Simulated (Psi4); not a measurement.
# H2S (hydrogen sulfide) at wB97X/aug-cc-pVTZ

What is the energy change on altering one bond length of H2S (hydrogen sulfide) at wB97X/aug-cc-pVTZ? The job is set up through an ASE script.

Program for the calculation: Psi4 1.11.

**Experimental background.**

NIST CCCBDB quotes, for the gas: dipole moment 0.97 D.

How close the calculation comes is told below.

## 1. The structure to begin with

The species is H2S (3 atoms), meant as a singlet with charge 0. SMILES: `S`. The coordinates come from a PBE0-D4/def2-TZVP relaxation.

Bond lengths: S1–H2 1.341 Å, S1–H3 1.341 Å. Angles: H2–S1–H3 92.3°.

## 2. Energy and forces at wB97X/aug-cc-pVTZ

The input, h2s_ase.py:

```python
import numpy as np
from ase.calculators.psi4 import Psi4
from ase import Atoms

a = Atoms(['S', 'H', 'H'], positions=[
    [0.495500, -0.280600, 0.243900],
    [0.097900, 0.997700, 0.162400],
    [-0.593400, -0.717100, -0.406300],
])
calc = Psi4(atoms=a, method='wb97x', basis='aug-cc-pVTZ', memory='1600MB', num_threads=1, charge=0, multiplicity=1, label='calc', reference='rks')
calc.psi4.set_options({'puream': True, 'e_convergence': 1e-09, 'd_convergence': 1e-08, 'scf_type': 'pk', 'dft_radial_points': 99, 'dft_spherical_points': 590})
a.calc = calc

forces = a.get_forces()
print(f'energy: {a.get_potential_energy():.6f} eV')
print('forces / eV A^-1')
print(np.round(forces, 5))
```

On the command line:

```console
$ python h2s_ase.py
```

calc.dat:

```text
gradient() will perform analytic gradient computation.

   => Loading Basis Set <=

    Name: AUG-CC-PVTZ
    Role: ORBITAL
    Keyword: BASIS

         ---------------------------------------------------------
                                   SCF
                              RKS Reference
                        1 Threads,   1525 MiB Core
         ---------------------------------------------------------

  ==> Geometry <==

    Molecular point group: c1
    Full point group: C1

    Geometry (in Angstrom), charge = 0, multiplicity = 1:

       Center              X                  Y                   Z               Mass
    ------------   -----------------  -----------------  -----------------  -----------------
         S            0.044078621802    -0.024961576746     0.021696823123    31.972071174400
         H           -0.353521378198     1.253338423254    -0.059803176877     1.007825032230
         H           -1.044821378198    -0.461461576746    -0.628503176877     1.007825032230

  Running in c1 symmetry.

  Rotational constants: A =     10.29695  B =      8.94035  C =      4.78541 [cm^-1]
  Rotational constants: A = 308694.88861  B = 268024.90861  C = 143462.94285 [MHz]
  Nuclear repulsion =   12.899079478906824

  Charge       = 0
  Multiplicity = 1
  Electrons    = 18
  Nalpha       = 9
  Nbeta        = 9

  ==> Algorithm <==

  SCF Algorithm Type is PK.
  DIIS enabled.
  MOM disabled.
  Fractional occupation disabled.
  Guess Type is SAD.
  Energy threshold   = 1.00e-09
  Density threshold  = 1.00e-08
  Integral threshold = 1.00e-12

  ==> Primary Basis <==

  Basis Set: AUG-CC-PVTZ
    Blend: AUG-CC-PVTZ
    Number of shells: 34
    Number of basis functions: 96
    Number of Cartesian functions: 109
    Spherical Harmonics?: true
    Max angular momentum: 3

  ==> DFT Potential <==

   => LibXC <=

    Version 7.1.2

   => Composite Functional: WB97X <=

    wB97X Hyb-GGA Exchange-Correlation Functional

    Deriv               =              1
    GGA                 =           TRUE
    Meta                =          FALSE

    Exchange Hybrid     =           TRUE
    MP2 Hybrid          =          FALSE

   => Exchange-Correlation Functionals <=

    1.0000   wB97X range-separated functional

   => Exact (HF) Exchange <=

    0.8423            HF,LR [omega = 0.3000]
    0.1577               HF

   => LibXC Density Thresholds  <==

    XC_HYB_GGA_XC_WB97X:  1.00E-14

   => Molecular Quadrature <=

    Radial Scheme          =       TREUTLER
    Pruning Scheme         =           NONE
    Nuclear Scheme         =       TREUTLER

    Blocking Scheme        =         OCTREE
    BS radius alpha        =              1
    Pruning alpha          =              1
    Radial Points          =             99
    Spherical Points       =            590
    Total Points           =         171044
    Total Blocks           =           1307
    Max Points             =            256
    Max Functions          =             96
    Weights Tolerance      =       1.00E-15

  ==> Integral Setup <==

  Using in-core PK algorithm.
   Calculation information:
      Number of atoms:                   3
      Number of AO shells:              34
      Number of primitives:             86
      Number of atomic orbitals:       109
      Number of basis functions:        96

      Integral cutoff                 1.00e-12
      Number of threads:                 1

  Performing in-core PK
  Using 32524488 doubles for integral storage.
  We computed 177310 shell quartets total.
  Whereas there are 177310 unique shell quartets.

  Computing range-separated integrals for PK
  We computed 177310 wK shell quartets total.
  Whereas there are 177310 wK unique shell quartets.

  ==> DiskJK: Disk-Based J/K Matrices <==

    J tasked:                  Yes
    K tasked:                  Yes
    wK tasked:                 Yes
    Omega:               3.000E-01
    Memory [MiB]:              669
    Schwarz Cutoff:          1E-12

  Cached 100.0% of DFT collocation blocks in 0.463 [GiB].

  Minimum eigenvalue in the overlap matrix is 1.5941540309E-04.
  Reciprocal condition number of the overlap matrix is 2.4066657141E-05.
    Using symmetric orthogonalization.

  ==> Pre-Iterations <==

  SCF Guess: Superposition of Atomic Densities via on-the-fly atomic UHF (no occupation information).

   -------------------------
    Irrep   Nso     Nmo
   -------------------------
     A         96      96
   -------------------------
    Total      96      96
   -------------------------

  ==> Iterations <==

                        Total Energy        Delta E     RMS |[F,P]|

   @RKS iter SAD:  -399.13593174960636   -3.99136e+02   0.00000e+00
   @RKS iter   1:  -399.36666412804470   -2.30732e-01   2.95433e-03 DIIS/ADIIS
   @RKS iter   2:  -399.39539453475322   -2.87304e-02   1.72382e-03 DIIS/ADIIS
   @RKS iter   3:  -399.40613470915270   -1.07402e-02   1.10046e-04 DIIS/ADIIS
   @RKS iter   4:  -399.40632512992494   -1.90421e-04   2.14091e-05 DIIS
   @RKS iter   5:  -399.40633258472377   -7.45480e-06   5.27061e-06 DIIS
   @RKS iter   6:  -399.40633284047453   -2.55751e-07   1.20104e-06 DIIS
   @RKS iter   7:  -399.40633286029123   -1.98167e-08   1.82224e-07 DIIS
   @RKS iter   8:  -399.40633286081038   -5.19151e-10   3.46049e-08 DIIS
   @RKS iter   9:  -399.40633286082942   -1.90425e-11   6.16992e-09 DIIS
  Energy and wave function converged.

  ==> Post-Iterations <==

   Electrons on quadrature grid:
      Ntotal   =   18.0000000690 ; deviation = 6.897e-08

    Orbital Energies [Eh]
    ---------------------

    Doubly Occupied:

       1A    -88.876682     2A     -8.043159     3A     -6.006195
       4A     -6.002703     5A     -5.996263     6A     -0.872861
       7A     -0.551014     8A     -0.472953     9A     -0.368107

    Virtual:

      10A      0.034409    11A      0.056339    12A      0.096339
      13A      0.100724    14A      0.109111    15A      0.126440
      16A      0.144728    17A      0.183963    18A      0.199881
      19A      0.218413    20A      0.221665    21A      0.287228
      22A      0.324307    23A      0.342333    24A      0.353043
      25A      0.356023    26A      0.363669    27A      0.372448
      28A      0.387627    29A      0.507829    30A      0.513014
      31A      0.529969    32A      0.554026    33A      0.621332
      34A      0.624241    35A      0.634829    36A      0.726049
      37A      0.752478    38A      0.753111    39A      0.787452
      40A      0.816394    41A      0.824205    42A      0.824560
      43A      0.851897    44A      0.899636    45A      0.937534
      46A      0.954031    47A      1.004130    48A      1.023882
      49A      1.029778    50A      1.046391    51A      1.073329
      52A      1.103314    53A      1.143677    54A      1.221695
      55A      1.250958    56A      1.473188    57A      1.507998
      58A      1.515087    59A      1.553670    60A      1.585006
      61A      1.640658    62A      1.691266    63A      1.876097
      64A      1.879517    65A      1.913463    66A      2.024880
      67A      2.081871    68A      2.165814    69A      2.180837
      70A      2.237228    71A      2.254180    72A      2.366895
      73A      2.421910    74A      2.447707    75A      2.484010
      76A      2.631349    77A      2.854132    78A      3.231007
      79A      3.322588    80A      3.702788    81A      3.767352
      82A      3.786673    83A      3.825584    84A      4.026797
      85A      4.106514    86A      4.149831    87A      4.187138
      88A      4.237638    89A      4.297796    90A      4.346507
      91A      4.378912    92A      4.511303    93A      4.630538
      94A      4.729587    95A      5.277146    96A      7.357726

    Final Occupation by Irrep:
              A
    DOCC [     9 ]
    NA   [     9 ]
    NB   [     9 ]

  @RKS Final Energy:  -399.40633286082942

   => Energetics <=

    Nuclear Repulsion Energy =             12.8990794789068239
    One-Electron Energy =                -576.6987352138552296
    Two-Electron Energy =                 184.3210685038555710
    DFT Exchange-Correlation Energy =     -19.9277456297366093
    Empirical Dispersion Energy =           0.0000000000000000
    VV10 Nonlocal Energy =                  0.0000000000000000
    Total Energy =                       -399.4063328608293659

Computation Completed

Properties will be evaluated at   0.000000,   0.000000,   0.000000 [a0]

Properties computed using the SCF density matrix

 Multipole Moments:

 ------------------------------------------------------------------------------------
     Multipole            Electronic (a.u.)      Nuclear  (a.u.)        Total (a.u.)
 ------------------------------------------------------------------------------------

 L = 1.  Multiply by 2.5417464519 to convert [e a0] to [Debye]
 Dipole X            :          0.9719223           -1.3097405           -0.3378182
 Dipole Y            :         -0.5503823            0.7417017            0.1913194
 Dipole Z            :          0.4784109           -0.6446936           -0.1662827
 Magnitude           :                                                    0.4223437

 ------------------------------------------------------------------------------------

	total time  =          7 seconds =       0.12 minutes

         ------------------------------------------------------------
                                   SCF GRAD
         ------------------------------------------------------------

  ==> Geometry <==

    Molecular point group: c1
    Full point group: C1

    Geometry (in Angstrom), charge = 0, multiplicity = 1:

       Center              X                  Y                   Z               Mass
    ------------   -----------------  -----------------  -----------------  -----------------
         S            0.044078621802    -0.024961576746     0.021696823123    31.972071174400
         H           -0.353521378198     1.253338423254    -0.059803176877     1.007825032230
         H           -1.044821378198    -0.461461576746    -0.628503176877     1.007825032230

  Nuclear repulsion =   12.899079478906824

  ==> Basis Set <==

  Basis Set: AUG-CC-PVTZ
    Blend: AUG-CC-PVTZ
    Number of shells: 34
    Number of basis functions: 96
    Number of Cartesian functions: 109
    Spherical Harmonics?: true
    Max angular momentum: 3

  ==> DirectJKGrad: Integral-Direct SCF Gradients <==

    Gradient:                    1
    J tasked:                  Yes
    K tasked:                  Yes
    wK tasked:                 Yes
    Omega:               3.000E-01
    Integrals threads:           1
    Schwarz Cutoff:          1E-12

  ==> DFT Potential <==

   => LibXC <=

    Version 7.1.2

   => Composite Functional: WB97X <=

    wB97X Hyb-GGA Exchange-Correlation Functional

    Deriv               =              1
    GGA                 =           TRUE
    Meta                =          FALSE

    Exchange Hybrid     =           TRUE
    MP2 Hybrid          =          FALSE

   => Exchange-Correlation Functionals <=

    1.0000   wB97X range-separated functional

   => Exact (HF) Exchange <=

    0.8423            HF,LR [omega = 0.3000]
    0.1577               HF

   => LibXC Density Thresholds  <==

    XC_HYB_GGA_XC_WB97X:  1.00E-14

   => Molecular Quadrature <=

    Radial Scheme          =       TREUTLER
    Pruning Scheme         =           NONE
    Nuclear Scheme         =       TREUTLER

    Blocking Scheme        =         OCTREE
    BS radius alpha        =              1
    Pruning alpha          =              1
    Radial Points          =             99
    Spherical Points       =            590
    Total Points           =         171044
    Total Blocks           =           1307
    Max Points             =            256
    Max Functions          =             96
    Weights Tolerance      =       1.00E-15

  -Total Gradient:
     Atom            X                  Y                   Z
    ------   -----------------  -----------------  -----------------
       1        0.002122134833    -0.001167867208     0.001048253946
       2       -0.000788223450     0.001153139714    -0.000311339540
       3       -0.001287183731    -0.000011594162    -0.000713898461

	total time  =         13 seconds =       0.22 minutes
```

The script printed:

```text
energy: -10868.399904 eV
forces / eV A^-1
[[-0.10912  0.06005 -0.0539 ]
 [ 0.04053 -0.0593   0.01601]
 [ 0.06619  0.0006   0.03671]]
```

Run time: 22 s. Hardware: 1 thread of Intel Xeon 6975P-C (Granite Rapids), shared host; peak memory 1.2 GiB.

[end of part 1 of 2]
